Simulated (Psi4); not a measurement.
# C2H3F3 (SMILES CC(F)(F)F) at CAM-B3LYP/cc-pVDZ

What is the vertical singlet–triplet gap of C2H3F3 at CAM-B3LYP/cc-pVDZ? 

The results are computed with Psi4 1.11.

**Experimental background.**

NIST CCCBDB quotes, for the gas: dipole moment 2.32 D.

How close the calculation comes is told below.

### Step 1. The system as given

The species is C2H3F3 (8 atoms), meant as a singlet with charge 0. As SMILES, `CC(F)(F)F`. The shape is that of a PBE0-D4/def2-TZVP optimisation.

Bond lengths: C1–C2 1.497 Å, C2–F3 1.341 Å, C2–F4 1.341 Å, C2–F5 1.341 Å, C1–H6 1.089 Å, C1–H7 1.089 Å, C1–H8 1.089 Å. Some angles: C1–C2–F3 111.8°, C1–C2–F4 111.8°, C1–C2–F5 111.8°, F3–C2–F4 107.1°, F3–C2–F5 107.1°, F4–C2–F5 107.1°, C2–C1–H6 109.3°, C2–C1–H7 109.3°, C2–C1–H8 109.3°, H6–C1–H7 109.7°.

### Step 2. Energy and forces at CAM-B3LYP/cc-pVDZ

The input, input.json:

```json
{
  "schema_name": "qcschema_input",
  "schema_version": 1,
  "molecule": {
    "schema_name": "qcschema_molecule",
    "schema_version": 2,
    "symbols": ["C", "C", "F", "F", "F", "H", "H", "H"],
    "geometry": [-1.16293746, -0.26739625, 0.89100587, 1.05371129, 0.2076809, -0.80067696, 3.19892838, -0.72187538, 0.17744528, 0.74681976, -0.86587251, -3.07590721, 1.42523144, 2.68397801, -1.19033849, -0.83450306, 0.63457003, 2.71156802, -1.39461788, -2.29526135, 1.15500061, -2.85839974, 0.5160842, 0.02645617],
    "molecular_charge": 0,
    "molecular_multiplicity": 1,
    "fix_symmetry": "c1",
    "fix_com": true,
    "fix_orientation": true
  },
  "driver": "gradient",
  "model": {
    "method": "cam-b3lyp",
    "basis": "cc-pVDZ"
  },
  "keywords": {
    "puream": true,
    "e_convergence": 1e-09,
    "d_convergence": 1e-08,
    "scf_type": "pk",
    "dft_radial_points": 99,
    "dft_spherical_points": 590,
    "scf_properties": ["LOWDIN_CHARGES", "MAYER_INDICES", "DIPOLE"]
  }
}
```

Command:

```bash
$ psi4 --qcschema input.json -n 1 --memory 1600MB
```

stdout:

```text
[...]
  Running in c1 symmetry.
[...]
  Nuclear repulsion =  202.116393240640150
[...]
  Multiplicity = 1
[...]
  Nalpha       = 21
  Nbeta        = 21
[...]
    Number of basis functions: 85
[...]
   @RKS iter   1:  -377.30858879897607   -2.68114e-01   7.40046e-03 DIIS/ADIIS
[...]
   @RKS iter  11:  -377.46883062993652   -1.47793e-12   1.79879e-09 DIIS
[...]
    Orbital Energies [Eh]
    ---------------------
    Doubly Occupied:
       1A    -24.793686     2A    -24.793654     3A    -24.793629
       4A    -10.498196     5A    -10.283625     6A     -1.391380
       7A     -1.297774     8A     -1.297722     9A     -0.871263
      10A     -0.742368    11A     -0.658716    12A     -0.658701
      13A     -0.618251    14A     -0.532904    15A     -0.532902
      16A     -0.509475    17A     -0.509459    18A     -0.470083
      19A     -0.470066    20A     -0.466896    21A     -0.443899
[...]
  @RKS Final Energy:  -377.46883062993652
   => Energetics <=
    Nuclear Repulsion Energy =            202.1163932406401500
    One-Electron Energy =                -923.9151154915438156
    Two-Electron Energy =                 376.3668565011166720
    DFT Exchange-Correlation Energy =     -32.0369648801495259
    Empirical Dispersion Energy =           0.0000000000000000
    VV10 Nonlocal Energy =                  0.0000000000000000
    Total Energy =                       -377.4688306299365195
[...]
 Multipole Moments:
 ------------------------------------------------------------------------------------
     Multipole            Electronic (a.u.)      Nuclear  (a.u.)        Total (a.u.)
 ------------------------------------------------------------------------------------
 L = 1.  Multiply by 2.5417464519 to convert [e a0] to [Debye]
 Dipole X            :        -43.2611264           42.5959385           -0.6651879
 Dipole Y            :         -8.5054724            8.3631719           -0.1423005
 Dipole Z            :         32.8719993          -32.3642055            0.5077938
 Magnitude           :                                                    0.8488692
[...]
  -Total Gradient:
     Atom            X                  Y                   Z
    ------   -----------------  -----------------  -----------------
       1       -0.003759372859    -0.000836030592     0.002872531300
       2        0.001979470837     0.000495495508    -0.001466757561
       3       -0.003369003307     0.001626142969    -0.001864533989
       4        0.000785615097     0.001865646332     0.003609892879
       5       -0.000369597729    -0.004172645596     0.000461620731
       6       -0.000698144802    -0.002344084558    -0.004947639778
       7        0.000781496280     0.005419464148    -0.000833651777
       8        0.004651407874    -0.002034443007     0.002158866743
[...]
```

The result, in JSON:

```text
{
 "driver": "gradient",
 "model": {
  "method": "cam-b3lyp",
  "basis": "cc-pVDZ"
 },
 "success": true,
 "return_result": [-0.003759372859147757, -0.0008360305921030261, 0.0028725312996042557, 0.0019794708372838227, 0.000495495508329568, -0.0014667575612857392, -0.003369003306758045, 0.0016261429694788693, -0.0018645339888521406, 0.0007856150970934825, 0.0018656463322254402, 0.003609892879458121, -0.0003695977287405533, -0.004172645596137503, 0.00046162073115869895, -0.000698144801812732, -0.002344084558425011, -0.004947639777706847, 0.000781496279965696, 0.0054194641478100825, -0.0008336517767426679, 0.004651407873924734, -0.0020344430074781955, 0.0021588667433204284],
 "properties": {
  "calcinfo_nbasis": 85,
  "calcinfo_nmo": 85,
  "calcinfo_nalpha": 21,
  "calcinfo_nbeta": 21,
  "calcinfo_natom": 8,
  "nuclear_repulsion_energy": 202.11639324064015,
  "return_energy": -377.4688306299365,
  "return_gradient": [-0.003759372859147757, -0.0008360305921030261, 0.0028725312996042557, 0.0019794708372838227, 0.000495495508329568, -0.0014667575612857392, -0.003369003306758045, 0.0016261429694788693, -0.0018645339888521406, 0.0007856150970934825, 0.0018656463322254402, 0.003609892879458121, -0.0003695977287405533, -0.004172645596137503, 0.00046162073115869895, -0.000698144801812732, -0.002344084558425011, -0.004947639777706847, 0.000781496279965696, 0.0054194641478100825, -0.0008336517767426679, 0.004651407873924734, -0.0020344430074781955, 0.0021588667433204284],
  "scf_one_electron_energy": -923.9151154915438,
  "scf_two_electron_energy": 376.3668565011167,
  "scf_xc_energy": -32.036964880149526,
  "scf_dipole_moment": [-0.6651878945801357, -0.14230051013657352, 0.5077938139255735],
  "scf_total_energy": -377.4688306299365,
  "scf_total_gradient": [-0.003759372859147757, -0.0008360305921030261, 0.0028725312996042557, 0.0019794708372838227, 0.000495495508329568, -0.0014667575612857392, -0.003369003306758045, 0.0016261429694788693, -0.0018645339888521406, 0.0007856150970934825, 0.0018656463322254402, 0.003609892879458121, -0.0003695977287405533, -0.004172645596137503, 0.00046162073115869895, -0.000698144801812732, -0.002344084558425011, -0.004947639777706847, 0.000781496279965696, 0.0054194641478100825, -0.0008336517767426679, 0.004651407873924734, -0.0020344430074781955, 0.0021588667433204284],
  "scf_iterations": 11
 }
}
```

Run time: 41 s. Hardware: 1 thread of Intel Xeon Platinum 8375C at 2.90GHz (Ice Lake), shared host; peak memory 0.87 GiB.

### Step 3. The triplet: the energy at UCAM-B3LYP/cc-pVDZ

The input, c2h3f3.xyz:

```xyz
8
C2H3F3
C     -0.615400    -0.141500     0.471500
C      0.557600     0.109900    -0.423700
F      1.692800    -0.382000     0.093900
F      0.395200    -0.458200    -1.627700
F      0.754200     1.420300    -0.629900
H     -0.441600     0.335800     1.434900
H     -0.738000    -1.214600     0.611200
H     -1.512600     0.273100     0.014000
```

The input, c2h3f3.py:

```python
import psi4

psi4.set_memory('1600 MB')
psi4.set_num_threads(1)
psi4.set_output_file('run.log', False)

with open('c2h3f3.xyz') as f:
    atoms = ''.join(f.readlines()[2:])
mol = psi4.geometry('0 3\n' + atoms + 'symmetry c1\nno_reorient\nno_com')

psi4.set_options({
    'basis': 'cc-pVDZ',
    'reference': 'uks',
    'puream': True,
    'e_convergence': 1e-09,
    'd_convergence': 1e-08,
    'scf_type': 'pk',
    'dft_radial_points': 99,
    'dft_spherical_points': 590,
    'maxiter': 200,
})

e_tot = psi4.energy("CAM-B3LYP")
print(f'total energy {e_tot:.8f} hartree = {e_tot * 27.211386:.5f} eV')
```

Command:

```bash
$ python c2h3f3.py
```

run.log:

```text
[...]
  Running in c1 symmetry.
[...]
  Nuclear repulsion =  202.116392987853487
[...]
  Multiplicity = 3
[...]
  Nalpha       = 22
  Nbeta        = 20
[...]
    Number of basis functions: 85
[...]
   @UKS iter   1:  -376.86303977383807    1.77435e-01   6.95980e-03 DIIS/ADIIS
[...]
   @UKS iter  23:  -377.04287705513627   -2.64322e-11   6.06489e-09 DIIS
[...]
   @S^2 Observed:                2.004731496E+00
[...]
    Orbital Energies [Eh]
    ---------------------
    Alpha Occupied:
       1A    -24.907161     2A    -24.907093     3A    -24.907039
       4A    -10.628904     5A    -10.329478     6A     -1.496398
       7A     -1.402442     8A     -1.402357     9A     -0.970115
      10A     -0.829130    11A     -0.759032    12A     -0.759000
      13A     -0.703553    14A     -0.631784    15A     -0.631775
      16A     -0.591430    17A     -0.591398    18A     -0.563208
      19A     -0.556018    20A     -0.525219    21A     -0.525185
      22A     -0.038470
    Alpha Virtual:
      23A      0.104620    24A      0.104636    25A      0.170586
[...]
  @UKS Final Energy:  -377.04287705513627
   => Energetics <=
    Nuclear Repulsion Energy =            202.1163929878534873
    One-Electron Energy =                -920.0311816607169249
    Two-Electron Energy =                 372.7489397438630476
    DFT Exchange-Correlation Energy =     -31.8770281261358619
    Empirical Dispersion Energy =           0.0000000000000000
    VV10 Nonlocal Energy =                  0.0000000000000000
    Total Energy =                       -377.0428770551362732
[...]
 Multipole Moments:
 ------------------------------------------------------------------------------------
     Multipole            Electronic (a.u.)      Nuclear  (a.u.)        Total (a.u.)
 ------------------------------------------------------------------------------------
 L = 1.  Multiply by 2.5417464519 to convert [e a0] to [Debye]
 Dipole X            :        -41.7180632           42.5959386            0.8778755
 Dipole Y            :         -8.1740838            8.3631719            0.1890881
 Dipole Z            :         31.6951400          -32.3642055           -0.6690656
 Magnitude           :                                                    1.1198520
[...]
```

On the terminal:

```text
total energy -377.04287706 hartree = -10259.85927 eV
```

It took 70 s on 1 thread of Intel Xeon Platinum 8375C at 2.90GHz (Ice Lake), shared host; peak memory 0.87 GiB.

### Step 4. Results

Level: CAM-B3LYP/cc-pVDZ.

| quantity | value |
| --- | --- |
| singlet: total energy | -377.46883 Eh |
| singlet: dipole moment | 2.16 D |
| singlet: HOMO energy | -12.08 eV |
| singlet: LUMO energy | 3.05 eV |
| singlet: HOMO–LUMO gap | 15.13 eV |
| singlet: largest force on an atom | 0.285 eV/Å |
| triplet: total energy | -377.04288 Eh |
| triplet: dipole moment | 2.85 D |
| triplet: HOMO energy (highest over α and β) | -1.05 eV |
| triplet: ⟨S²⟩ | 2.005 |
| vertical energy of the triplet above the singlet | 11.591 eV |

In words: At this shape the triplet lies 11.59 eV (1118 kJ/mol) above the singlet. The largest force (singlet) is 0.28 eV/Å: the shape isn't a stationary point for this species at this level. At CAM-B3LYP/cc-pVDZ: The measured dipole moment is 2.32 D (NIST CCCBDB); the computed value is 0.16 D (7 %) too low.
